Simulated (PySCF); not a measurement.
**One shape, several levels: [NH2]− (SMILES [NH2-])**

Aim: a comparison of 6 runs (M06-2X/6-31G, PBE/6-31G, PBE0/6-31G, UPBE0/6-31G, r2SCAN/6-31G, wB97X-V/6-31G) of [NH2]−. Input form: a Python script.

The results are computed with PySCF 2.14.0.

## 1. The system as given

The species is [NH2]− (3 atoms), meant as a singlet with charge -1. SMILES: `[NH2-]`. The N1–H3 distance was set to 1.541 Å, away from the relaxed value. At this shape a bond of the SMILES string is far longer than usual.

Bond lengths: N1–H2 1.027 Å. A long bond or contact: N1–H3 1.541 Å.

## 2. A single-point energy at M06-2X/6-31G (run 1)

File input.py:

```python
from pyscf import gto, dft

mol = gto.M(
    atom='N 0.747142 -0.005404 0.415395; H 0.530442 0.998796 0.402695; H -0.467700 -0.598200 -0.324700',
    basis='6-31g',
    charge=-1,
    max_memory=1860,
    verbose=3,
)

ks = dft.RKS(mol, xc='m06-2x')
ks.conv_tol = 1e-10
ks.grids.level = 5
ks.kernel()
if not ks.converged:
    ks = ks.newton().run(ks.mo_coeff, ks.mo_occ)

e_tot = ks.e_tot
print('Final energy', e_tot)
```

Launch:

```
$ OMP_NUM_THREADS=1 python input.py
```

Log:

```text
converged SCF energy = -55.7338669932825
Final energy -55.73386699328251
```

Wall time 1.7 s (1 thread of Arm Neoverse V1, shared host); peak memory 0.16 GiB.

## 3. The energy at PBE/6-31G (run 2)

File calc.py:

```python
from pyscf import gto, dft

mol = gto.M(
    atom='''
N      0.747142    -0.005404     0.415395
H      0.530442     0.998796     0.402695
H     -0.467700    -0.598200    -0.324700
''',
    charge=-1,
    verbose=4,
    max_memory=1860,
    basis='6-31g',
)

myscf = dft.RKS(mol, xc='pbe')
myscf.conv_tol = 1e-10
myscf.grids.level = 5
myscf.kernel()
if not myscf.converged:
    myscf = myscf.newton().run(myscf.mo_coeff, myscf.mo_occ)

etot = myscf.e_tot
print('Final energy', etot)
```

Launch:

```
$ OMP_NUM_THREADS=1 python calc.py
```

Log:

```text
PySCF version 2.14.0

[INPUT] num. atoms = 3
[INPUT] num. electrons = 10
[INPUT] charge = -1
[INPUT] spin (= nelec alpha-beta = 2S) = 0
[INPUT] symmetry False subgroup None
[INPUT] Mole.unit = angstrom
[INPUT] Symbol           X                Y                Z      unit          X                Y                Z       unit  Magmom
[INPUT]  1 N      0.747142000000  -0.005404000000   0.415395000000 AA    1.411893756160  -0.010212079977   0.784982783514 Bohr   0.0
[INPUT]  2 H      0.530442000000   0.998796000000   0.402695000000 AA    1.002390104967   1.887450894311   0.760983261732 Bohr   0.0
[INPUT]  3 H     -0.467700000000  -0.598200000000  -0.324700000000 AA   -0.883824908459  -1.130434167715  -0.613594072646 Bohr   0.0

nuclear repulsion = 6.27122462279834
number of shells = 9
number of NR pGTOs = 30
number of NR cGTOs = 13
basis = 6-31g
ecp = {}

******** <class 'pyscf.dft.rks.RKS'> ********
method = RKS
initial guess = minao
damping factor = 0
level_shift factor = 0
DIIS = <class 'pyscf.scf.diis.CDIIS'>
diis_start_cycle = 1
diis_space = 8
diis_damp = 0
SCF conv_tol = 1e-10
SCF conv_tol_grad = None
SCF max_cycles = 50
direct_scf = True
direct_scf_tol = 1e-13
XC library pyscf.dft.libxc version 7.0.0
    S. Lehtola, C. Steigemann, M. J.T. Oliveira, and M. A.L. Marques.,  SoftwareX 7, 1–5 (2018)
XC functionals = pbe
    J. P. Perdew, K. Burke, and M. Ernzerhof.,  Phys. Rev. Lett. 77, 3865 (1996)
    J. P. Perdew, K. Burke, and M. Ernzerhof.,  Phys. Rev. Lett. 78, 1396 (1997)
    J. P. Perdew, K. Burke, and M. Ernzerhof.,  Phys. Rev. Lett. 77, 3865 (1996)
    J. P. Perdew, K. Burke, and M. Ernzerhof.,  Phys. Rev. Lett. 78, 1396 (1997)
radial grids:
    Treutler-Ahlrichs [JCP 102, 346 (1995); DOI:10.1063/1.469408] (M4) radial grids

becke partition: Becke, JCP 88, 2547 (1988); DOI:10.1063/1.454033
pruning grids: <function nwchem_prune>
grids dens level: 5
symmetrized grids: False
atomic radii adjust function: <function treutler_atomic_radii_adjust>
small_rho_cutoff = 0
Set gradient conv threshold to 1e-05
Initial guess from minao.
tot grids = 89200
init E= -55.5375190350445
  HOMO = -0.229899472294488  LUMO = -0.0641923167564293  gap/eV = 4.50912
cycle= 1 E= -55.5260897076754  delta_E= 0.0114  |g|= 0.782  |ddm|= 1.37
  HOMO = 0.414972148424236  LUMO = 0.434094791483368  gap/eV = 0.52035
cycle= 2 E= -55.0013939954155  delta_E= 0.525  |g|= 1.38  |ddm|= 4.14
  HOMO = 0.179758377420763  LUMO = 0.261104501731036  gap/eV = 2.21354
cycle= 3 E= -55.6939926363671  delta_E= -0.693  |g|= 0.0981  |ddm|= 3.54
  HOMO = 0.190978467168696  LUMO = 0.259744872146694  gap/eV = 1.87123
cycle= 4 E= -55.6973118342386  delta_E= -0.00332  |g|= 0.0181  |ddm|= 0.272
  HOMO = 0.191113162406544  LUMO = 0.261660240857441  gap/eV = 1.91968
cycle= 5 E= -55.6974943351726  delta_E= -0.000183  |g|= 0.00739  |ddm|= 0.0625
  HOMO = 0.191360213549392  LUMO = 0.261303577889432  gap/eV = 1.90326
cycle= 6 E= -55.6975206165402  delta_E= -2.63e-05  |g|= 0.00091  |ddm|= 0.0131
  HOMO = 0.191358396337884  LUMO = 0.26129025697923  gap/eV = 1.90294
cycle= 7 E= -55.6975208145479  delta_E= -1.98e-07  |g|= 0.000371  |ddm|= 0.00101
  HOMO = 0.191398821075028  LUMO = 0.261307979422407  gap/eV = 1.90233
cycle= 8 E= -55.6975208608694  delta_E= -4.63e-08  |g|= 3.42e-05  |ddm|= 0.000507
  HOMO = 0.191403571580397  LUMO = 0.261311788172343  gap/eV = 1.90230
cycle= 9 E= -55.6975208612422  delta_E= -3.73e-10  |g|= 6.02e-06  |ddm|= 4.28e-05
  HOMO = 0.191404160666413  LUMO = 0.261311963052006  gap/eV = 1.90229
cycle= 10 E= -55.6975208612546  delta_E= -1.23e-11  |g|= 4.66e-08  |ddm|= 8.18e-06
  HOMO = 0.191404165295399  LUMO = 0.261311969015723  gap/eV = 1.90229
Extra cycle  E= -55.6975208612545  delta_E= 1.42e-14  |g|= 2.83e-08  |ddm|= 1.51e-07
converged SCF energy = -55.6975208612545
Final energy -55.69752086125454
```

Wall time 1.4 s (1 thread of Arm Neoverse V1, shared host); peak memory 0.15 GiB.

## 4. A single-point energy at PBE0/6-31G (run 3)

File calc.py:

```python
from pyscf import gto, dft

mol = gto.M(
    atom='N 0.747142 -0.005404 0.415395; H 0.530442 0.998796 0.402695; H -0.467700 -0.598200 -0.324700',
    basis='6-31g',
    spin=0,
    max_memory=1860,
    charge=-1,
    verbose=3,
)

mf = dft.RKS(mol)
mf.xc = 'pbe0'
mf.grids.level = 5
mf.conv_tol = 1e-10
mf.kernel()
if not mf.converged:
    mf = mf.newton().run(mf.mo_coeff, mf.mo_occ)

etot = mf.e_tot
print('Final energy', etot)
```

Launch:

```
$ OMP_NUM_THREADS=1 python calc.py
```

Log:

```text
converged SCF energy = -55.6960144043998
Final energy -55.696014404399776
```

It took 1.3 s on 1 thread of Arm Neoverse V1, shared host; peak memory 0.15 GiB.

Runs 4 to 5 aren't shown in full; the table further down has their settings and results.

## 5. The energy at wB97X-V/6-31G (run 6)

File input.py:

```python
from pyscf import gto, dft

mol = gto.M(
    atom='N 0.747142 -0.005404 0.415395; H 0.530442 0.998796 0.402695; H -0.467700 -0.598200 -0.324700',
    verbose=3,
    basis='6-31g',
    spin=0,
    charge=-1,
    max_memory=1860,
)

ks = dft.RKS(mol)
ks.xc = 'wb97x-v'
ks.grids.level = 5
ks.conv_tol = 1e-10
ks.nlcgrids.level = 1
ks.kernel()
if not ks.converged:
    ks = ks.newton().run(ks.mo_coeff, ks.mo_occ)

energy = ks.e_tot
print('E = %.10f Eh' % energy)
```

Launch:

```
$ OMP_NUM_THREADS=1 python input.py
```

Log:

```text
converged SCF energy = -55.7416782318911
E = -55.7416782319 Eh
```

Run time: 5.4 s. Hardware: 1 thread of Arm Neoverse V1, shared host; peak memory 0.15 GiB.

## 6. All runs side by side

| run | level | follow instability | nlc grid | energy (Eh) | HOMO energy (eV) | LUMO energy (eV) | HOMO–LUMO gap (eV) | wall time |
| --- | --- | --- | --- | --- | --- | --- | --- | --- |
| 1 | M06-2X/6-31G | – | – | -55.733867 | 1.77 | 9.20 | 7.43 | 1.7 s |
| 2 | PBE/6-31G | – | – | -55.697521 | 5.21 | 7.11 | 1.90 | 1.4 s |
| 3 | PBE0/6-31G | – | – | -55.696014 | 3.36 | 8.18 | 4.82 | 1.3 s |
| 4 | UPBE0/6-31G | yes | – | -55.696014 | 3.36 | 8.18 | 4.82 | 3.3 s |
| 5 | r2SCAN/6-31G | – | – | -55.732087 | 4.71 | 7.26 | 2.54 | 1.8 s |
| 6 | wB97X-V/6-31G | – | 1 | -55.741678 | 0.71 | 10.54 | 9.84 | 5.4 s |

## 7. Summary of results

| quantity | value |
| --- | --- |
| run 6: total energy | -55.74168 Eh |
| run 6: HOMO energy | 0.71 eV |
| run 6: LUMO energy | 10.54 eV |
| run 6: HOMO–LUMO gap (to an unbound level, set by the basis) | 9.84 eV |

What this shows: The HOMO–LUMO gap runs from 1.90 eV (PBE/6-31G) to 9.84 eV (wB97X-V/6-31G). The empty levels of an anion lie above zero and hang on the basis. Totals of different functionals can't be ranked against each other. In runs 1, 2, 3, 4, 5, 6 the HOMO lies above zero, so the outermost electron may be held by the basis alone. All runs together took 15 s, the longest 5.4 s.
